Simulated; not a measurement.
In r²SCAN (plane waves, PAW), CdIn2Te4 in the tetragonal phase (I-4; Cd on 2a, In on 2b, In on 2d, Te on 8g) relaxes to a = 6.362 Å, c = 12.582 Å. Cd has 4 nearest neighbours from 2.85 Å (tetrahedral); In on 2b has 4 nearest neighbours from 2.82 Å (tetrahedral); In on 2d has 4 nearest neighbours from 2.82 Å (tetrahedral); Te has 3 nearest neighbours from 2.82 Å (trigonal pyramidal). Its formation energy from the elements is -0.51 eV/atom, with no fitted shifts.

It is gapped at this level: 1.35 eV (direct). The valence maximum lies at Γ and the conduction minimum at Γ.

Measured, for comparison: gap (eV) 1.26 [temperature not stated; as given in Sangtae Kim, Miso Lee, Changho Hong et al., Scientific Data (2020), doi:10.1038/s41597-020-00723-8] against 1.35 (no spin–orbit coupling). The calculation is for a static lattice.

The workflow started from a Materials Project entry (that database holds measured and hypothetical structures alike); the Crystallography Open Database files this formula in space group No. 82, but the cells were not matched. Its standing as an ambient phase is unchecked. Symmetry was held in the r²SCAN relaxation; whether a distortion lowers the energy is not shown. The references are the lowest solids computed at this level, not always the standard phases. Scalar-relativistic: spin–orbit coupling is off unless named, which matters more the heavier the elements.

Potentials: the earlier of the program's two PAW sets. The files were generated under PBE; for other functionals the program regenerates the frozen cores, and for LDA and PBEsol the local potential too.
